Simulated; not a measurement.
V$_{3}$Si (A15 (Cr3Si type)): measured values beside static-lattice DFT from the program (plane waves, PAW), each functional on its own relaxed cell.

Basis and source of the measured values:
- a, V: temperature not stated; as given in arXiv:2309.11055
- B₀, K_Hill, C44: room temperature; 300 K; as given in Z. W. Lu, Barry M. Klein, Physical Review Letters (1997), arXiv:cond-mat/9704251
- ΔH_f: room temperature; 298 K; as given in Amanda Wang, Ryan Kingsbury, Matthew McDermott et al., Scientific Reports (2021), doi:10.1038/s41598-021-94550-5

```csv
quantity,measured,PBE
a (Å),4.724,?
V (Å³/atom),13.18,?
B₀ (GPa),171,?
K_Hill (GPa),171,?
C44 (GPa),80.9,?
ΔH_f (eV/atom),-0.48,?
```

Task: Some entries are withheld; supply them.

Result: 
- a (Å), PBE: 4.701
- V (Å³/atom), PBE: 12.99
- B₀ (GPa), PBE: 191
- K_Hill (GPa), PBE: 193
- C44 (GPa), PBE: 77.6
- ΔH_f (eV/atom), PBE: -0.46

Where the basis is not the static lattice, differences also hold thermal and zero-point effects, which the calculations leave out.

Spin orders computed, not proven ground states: V3Si, A15 (Cr3Si type) ferromagnetic. The cell was relaxed under the symmetry of its start.

Potentials: the later of the program's two PAW sets.

The program is a plane-wave DFT code.

Formation energies count from the lowest solids of the elements computed at the same level, not from gases.
